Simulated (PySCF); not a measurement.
Computed with PBE-D3(BJ)/def2-TZVP // B3LYP-D3(BJ)/def2-TZVP in PySCF.

```python
import json, numpy as np
from pyscf import gto, dft
from fastk import lowrank_exchange
atoms = """
C     -1.289009     0.100689     0.072871
C      0.018194    -0.372972    -0.523839
C      1.280285     0.077922     0.178313
O      0.052409    -1.073084    -1.508539
H     -2.121903    -0.224771    -0.545883
H     -1.295004     1.189676     0.164915
H     -1.402902    -0.302551     1.082930
H      1.246820    -0.192898     1.236596
H      1.360091     1.167632     0.133259
H      2.151106    -0.371402    -0.293176
"""
def scf(charge, spin, dm0=None):
    mol = gto.M(atom=atoms, basis='def2-tzvp', ecp={}, charge=charge, spin=spin, verbose=4, max_memory=5040)
    mf = dft.KS(mol, xc='pbe').density_fit(auxbasis="def2-universal-jkfit")
    mf.disp = 'd3bj'
    mf.grids.level = 3
    mf.conv_tol = 1e-8
    mf.max_cycle = 60
    mf.kernel(dm0)
    if not mf.converged:
        mf = mf.newton().run(mf.mo_coeff, mf.mo_occ).undo_soscf()
    return mf
mf = scf(0, 0)
lowrank_exchange(mf)  # same exchange matrices as the stock routine, built faster for response steps
e, occ = np.ravel(mf.mo_energy), np.ravel(mf.mo_occ)
ev = 27.211386245988
occupied, empty = np.sort(e[occ > 0]) * ev, np.sort(e[occ == 0]) * ev
print("highest occupied levels (eV):", np.round(occupied[-6:], 3))
print("lowest empty levels (eV):", np.round(empty[:6], 3))
res = dict(converged=bool(mf.converged), energy=mf.e_tot, dispersion=float(mf.get_dispersion()) if mf.do_disp() else 0.0, nlc=bool(mf.do_nlc()), nao=mf.mol.nao, cycles=mf.cycles,
           occupied=occupied[-8:].tolist(), empty=empty[:8].tolist(), dipole=mf.dip_moment().tolist(), s2=float(mf.spin_square()[0]),
           mulliken=mf.mulliken_pop(verbose=3)[1].tolist(), meta_lowdin=mf.mulliken_meta(verbose=3)[1].tolist())
mf.grids = dft.gen_grid.Grids(mf.mol).set(level=1).build()  # coarser grid for the response steps
for singlet, n in ((True, 6), (False, 3)):
    td = mf.TDA(); td.singlet = singlet; td.nstates = n; td.conv_tol = 1e-4; td.kernel(); td.analyze(verbose=3)
    res["singlets" if singlet else "triplets"] = dict(e=(td.e * ev).tolist(), converged=np.ravel(td.converged).tolist(), f=td.oscillator_strength().tolist() if singlet else None)
dm = mf.make_rdm1()
res["vertical"] = []
for charge, spin in [(1, 1)]:
    ion = scf(charge, spin, np.array([dm / 2, dm / 2]) if dm.ndim == 2 else dm.sum(0))
    res["vertical"].append(dict(charge=charge, spin=spin, energy=ion.e_tot, converged=bool(ion.converged), s2=float(ion.spin_square()[0]), homo=float(np.ravel(ion.mo_energy)[np.ravel(ion.mo_occ) > 0].max() * ev)))
json.dump(res, open("result.json", "w"))
```

Output (fastk is a local helper that only speeds up exchange builds; the second block of atomic charges is the meta-Löwdin one):

```
nuclear repulsion = 119.577645725905
number of shells = 68
number of NR pGTOs = 232
number of NR cGTOs = 160
basis = def2-tzvp
ecp = {}

******** <class 'pyscf.df.df_jk.DFRKS'> ********
method = DFRKS
initial guess = minao
damping factor = 0
level_shift factor = 0
DIIS = <class 'pyscf.scf.diis.CDIIS'>
diis_start_cycle = 1
diis_space = 8
diis_damp = 0
SCF conv_tol = 1e-08
SCF conv_tol_grad = None
SCF max_cycles = 60
direct_scf = False
XC library pyscf.dft.libxc version 7.1.2
    S. Lehtola, C. Steigemann, M. J. T. Oliveira, and M. A. L. Marques,  SoftwareX 7, 1–5 (2018)
XC functionals = pbe
    J. P. Perdew, K. Burke, and M. Ernzerhof,  Phys. Rev. Lett. 77, 3865 (1996)
    J. P. Perdew, K. Burke, and M. Ernzerhof,  Phys. Rev. Lett. 78, 1396 (1997)
    J. P. Perdew, K. Burke, and M. Ernzerhof,  Phys. Rev. Lett. 77, 3865 (1996)
    J. P. Perdew, K. Burke, and M. Ernzerhof,  Phys. Rev. Lett. 78, 1396 (1997)
radial grids:
    Treutler-Ahlrichs [JCP 102, 346 (1995); DOI:10.1063/1.469408] (M4) radial grids

becke partition: Becke, JCP 88, 2547 (1988); DOI:10.1063/1.454033
grids dens level: 3
symmetrized grids: False
small_rho_cutoff = 0
Initial guess from minao.
tot grids = 115288
Calc dispersion correction with DFTD3.
Parameters: xc=pbe, version=d3bj, atm=False
init E= -193.161703681121
  HOMO = -0.333323760460797  LUMO = -0.115553847330137  gap/eV = 5.92582
cycle= 1 E= -192.824133212838  delta_E= 0.338  |g|= 0.914  |ddm|= 2.26
  HOMO = -0.0110916536141268  LUMO = 0.0161583378454928  gap/eV = 0.74151
cycle= 2 E= -191.791565467001  delta_E= 1.03  |g|= 2.33  |ddm|= 30.1
  HOMO = -0.210324019036911  LUMO = -0.0492511895097287  gap/eV = 4.38301
cycle= 3 E= -192.955973579079  delta_E= -1.16  |g|= 0.396  |ddm|= 29.3
  HOMO = -0.214463520065742  LUMO = -0.0622470232847121  gap/eV = 4.14202
cycle= 4 E= -192.990208241521  delta_E= -0.0342  |g|= 0.119  |ddm|= 0.352
  HOMO = -0.204368896547724  LUMO = -0.0556330040777411  gap/eV = 4.04731
cycle= 5 E= -192.993382635558  delta_E= -0.00317  |g|= 0.0158  |ddm|= 0.149
  HOMO = -0.206127183808402  LUMO = -0.0565082839189337  gap/eV = 4.07134
cycle= 6 E= -192.993448581536  delta_E= -6.59e-05  |g|= 0.0035  |ddm|= 0.0408
  HOMO = -0.205733676278193  LUMO = -0.0559899426157102  gap/eV = 4.07473
cycle= 7 E= -192.993451117359  delta_E= -2.54e-06  |g|= 0.00145  |ddm|= 0.008
  HOMO = -0.205974011808348  LUMO = -0.0562385486887536  gap/eV = 4.07451
cycle= 8 E= -192.993451620404  delta_E= -5.03e-07  |g|= 0.000234  |ddm|= 0.00431
  HOMO = -0.205965008807048  LUMO = -0.0562185242272371  gap/eV = 4.07481
cycle= 9 E= -192.99345163415  delta_E= -1.37e-08  |g|= 3.99e-05  |ddm|= 0.000271
  HOMO = -0.205965422611737  LUMO = -0.0562191333914548  gap/eV = 4.07480
cycle= 10 E= -192.993451634489  delta_E= -3.4e-10  |g|= 1.23e-05  |ddm|= 4.03e-05
  HOMO = -0.205967191210068  LUMO = -0.0562192544334792  gap/eV = 4.07485
Extra cycle  E= -192.993451634372  delta_E= 1.17e-10  |g|= 2.73e-05  |ddm|= 4.5e-05
converged SCF energy = -192.993451634372
highest occupied levels (eV): [-10.988  -9.857  -9.553  -9.197  -8.617  -5.605]
lowest empty levels (eV): [-1.53   0.226  1.67   2.005  2.07   2.771]
Calc dispersion correction with DFTD3.
Parameters: xc=pbe, version=d3bj, atm=False
Dipole moment(X, Y, Z, Debye): -0.08085,  1.65539,  2.32734
 ** Mulliken atomic charges  **
charge of    0C =     -0.32439
charge of    1C =      0.13302
charge of    2C =     -0.32440
charge of    3O =     -0.23920
charge of    4H =      0.13164
charge of    5H =      0.12120
charge of    6H =      0.12463
charge of    7H =      0.12122
charge of    8H =      0.12463
charge of    9H =      0.13165
 ** Mulliken atomic charges  **
charge of    0C =     -0.40427
charge of    1C =      0.37942
charge of    2C =     -0.40426
charge of    3O =     -0.39202
charge of    4H =      0.13843
charge of    5H =      0.13458
charge of    6H =      0.13757
charge of    7H =      0.13457
charge of    8H =      0.13757
charge of    9H =      0.13842
tot grids = 35552

******** <class 'pyscf.tdscf.rks.TDA'> for <class 'pyscf.df.df_jk.DFRKS'> ********
nstates = 6 singlet
deg_eia_thresh = 1.000e-03
wfnsym = None
conv_tol = 0.0001
eigh lindep = 1e-12
eigh level_shift = 0
eigh max_cycle = 100

Excitation energies (eV)
[4.33208792 5.86617916 7.37465315 7.66944928 7.67824562 7.7289155 ]

** Singlet excitation energies and oscillator strengths **
Excited State   1:      4.33209 eV    286.20 nm  f=0.0000
Excited State   2:      5.86618 eV    211.35 nm  f=0.0253
Excited State   3:      7.37465 eV    168.12 nm  f=0.0029
Excited State   4:      7.66945 eV    161.66 nm  f=0.0395
Excited State   5:      7.67825 eV    161.47 nm  f=0.0003
Excited State   6:      7.72892 eV    160.42 nm  f=0.0000

******** <class 'pyscf.tdscf.rks.TDA'> for <class 'pyscf.df.df_jk.DFRKS'> ********
nstates = 3 triplet
deg_eia_thresh = 1.000e-03
wfnsym = None
conv_tol = 0.0001
eigh lindep = 1e-12
eigh level_shift = 0
eigh max_cycle = 100

Excitation energies (eV)
[3.70159269 5.7734515  6.06677407]

** Triplet excitation energies and oscillator strengths **
Excited State   1:      3.70159 eV    334.95 nm  f=0.0000
Excited State   2:      5.77345 eV    214.75 nm  f=0.0000
Excited State   3:      6.06677 eV    204.37 nm  f=0.0000

nuclear repulsion = 119.577645725905
number of shells = 68
number of NR pGTOs = 232
number of NR cGTOs = 160
basis = def2-tzvp
ecp = {}

******** <class 'pyscf.df.df_jk.DFUKS'> ********
method = DFUKS
initial guess = minao
damping factor = 0
level_shift factor = 0
DIIS = <class 'pyscf.scf.diis.CDIIS'>
diis_start_cycle = 1
diis_space = 8
diis_damp = 0
SCF conv_tol = 1e-08
SCF conv_tol_grad = None
SCF max_cycles = 60
direct_scf = False
number electrons alpha = 16  beta = 15
XC library pyscf.dft.libxc version 7.1.2
    S. Lehtola, C. Steigemann, M. J. T. Oliveira, and M. A. L. Marques,  SoftwareX 7, 1–5 (2018)
XC functionals = pbe
    J. P. Perdew, K. Burke, and M. Ernzerhof,  Phys. Rev. Lett. 77, 3865 (1996)
    J. P. Perdew, K. Burke, and M. Ernzerhof,  Phys. Rev. Lett. 78, 1396 (1997)
    J. P. Perdew, K. Burke, and M. Ernzerhof,  Phys. Rev. Lett. 77, 3865 (1996)
    J. P. Perdew, K. Burke, and M. Ernzerhof,  Phys. Rev. Lett. 78, 1396 (1997)
radial grids:
    Treutler-Ahlrichs [JCP 102, 346 (1995); DOI:10.1063/1.469408] (M4) radial grids

becke partition: Becke, JCP 88, 2547 (1988); DOI:10.1063/1.454033
grids dens level: 3
symmetrized grids: False
small_rho_cutoff = 0
tot grids = 115288
Calc dispersion correction with DFTD3.
Parameters: xc=pbe, version=d3bj, atm=False
init E= -192.993451634372
  alpha nocc = 16  HOMO = -0.205961420361056  LUMO = -0.0562183411945441
  beta  nocc = 15  HOMO = -0.316673214664668  LUMO = -0.20596142036106

WARN: HOMO -0.205961420361056 >= LUMO -0.20596142036106

cycle= 1 E= -192.550447864242  delta_E= 0.443  |g|= 0.437  |ddm|= 0.98
  alpha nocc = 16  HOMO = -0.590851367496779  LUMO = -0.430090852078663
  beta  nocc = 15  HOMO = -0.596379679933098  LUMO = -0.58737790511968
  HOMO = -0.590851367497  LUMO = -0.58737790512  gap/eV = 0.09452
cycle= 2 E= -191.837744279858  delta_E= 0.713  |g|= 1.31  |ddm|= 1.31
  alpha nocc = 16  HOMO = -0.564219745420303  LUMO = -0.35479863553136
  beta  nocc = 15  HOMO = -0.604114759422848  LUMO = -0.513383685839571
  HOMO = -0.56421974542  LUMO = -0.51338368584  gap/eV = 1.38332
cycle= 3 E= -192.632872595005  delta_E= -0.795  |g|= 0.168  |ddm|= 0.82
  alpha nocc = 16  HOMO = -0.535206121592694  LUMO = -0.326269734808786
  beta  nocc = 15  HOMO = -0.563905802839174  LUMO = -0.484138730653232
  HOMO = -0.535206121593  LUMO = -0.484138730653  gap/eV = 1.38961
cycle= 4 E= -192.641222460023  delta_E= -0.00835  |g|= 0.109  |ddm|= 0.144
  alpha nocc = 16  HOMO = -0.545366811811576  LUMO = -0.336610413858118
  beta  nocc = 15  HOMO = -0.568957307162638  LUMO = -0.487361928298458
  HOMO = -0.545366811812  LUMO = -0.487361928298  gap/eV = 1.57839
cycle= 5 E= -192.645987887167  delta_E= -0.00477  |g|= 0.0374  |ddm|= 0.0662
  alpha nocc = 16  HOMO = -0.544178102747683  LUMO = -0.332004275686582
  beta  nocc = 15  HOMO = -0.570494275552714  LUMO = -0.485575020276112
  HOMO = -0.544178102748  LUMO = -0.485575020276  gap/eV = 1.59467
cycle= 6 E= -192.646550722643  delta_E= -0.000563  |g|= 0.00799  |ddm|= 0.0206
  alpha nocc = 16  HOMO = -0.545006920530163  LUMO = -0.333143214581277
  beta  nocc = 15  HOMO = -0.571011601791174  LUMO = -0.485773713767639
  HOMO = -0.54500692053  LUMO = -0.485773713768  gap/eV = 1.61182
cycle= 7 E= -192.646581489041  delta_E= -3.08e-05  |g|= 0.00218  |ddm|= 0.00616
  alpha nocc = 16  HOMO = -0.545207581710958  LUMO = -0.333319537209501
  beta  nocc = 15  HOMO = -0.571003452295057  LUMO = -0.485780711416599
  HOMO = -0.545207581711  LUMO = -0.485780711417  gap/eV = 1.61709
cycle= 8 E= -192.646583787027  delta_E= -2.3e-06  |g|= 0.000834  |ddm|= 0.00197
  alpha nocc = 16  HOMO = -0.545301633957099  LUMO = -0.333402793710803
  beta  nocc = 15  HOMO = -0.570977766253093  LUMO = -0.485832665904592
  HOMO = -0.545301633957  LUMO = -0.485832665905  gap/eV = 1.61823
cycle= 9 E= -192.646584211223  delta_E= -4.24e-07  |g|= 0.000146  |ddm|= 0.000841
  alpha nocc = 16  HOMO = -0.545298373059886  LUMO = -0.333408286149503
  beta  nocc = 15  HOMO = -0.570988815551204  LUMO = -0.485820904507165
  HOMO = -0.54529837306  LUMO = -0.485820904507  gap/eV = 1.61846
cycle= 10 E= -192.646584229803  delta_E= -1.86e-08  |g|= 3.88e-05  |ddm|= 0.000173
  alpha nocc = 16  HOMO = -0.545299404585496  LUMO = -0.333414703860399
  beta  nocc = 15  HOMO = -0.570989763041396  LUMO = -0.485821668258868
  HOMO = -0.545299404585  LUMO = -0.485821668259  gap/eV = 1.61847
cycle= 11 E= -192.646584231619  delta_E= -1.82e-09  |g|= 1.5e-05  |ddm|= 6.66e-05
  alpha nocc = 16  HOMO = -0.545302899924316  LUMO = -0.333418919166807
  beta  nocc = 15  HOMO = -0.570989584127325  LUMO = -0.485825548409608
  HOMO = -0.545302899924  LUMO = -0.48582554841  gap/eV = 1.61846
Extra cycle  E= -192.646584231604  delta_E= 1.49e-11  |g|= 2.05e-05  |ddm|= 2.38e-05
converged SCF energy = -192.646584231604  <S^2> = 0.75342127  2S+1 = 2.0034183
```

Cost: very roughly 100 core-seconds.
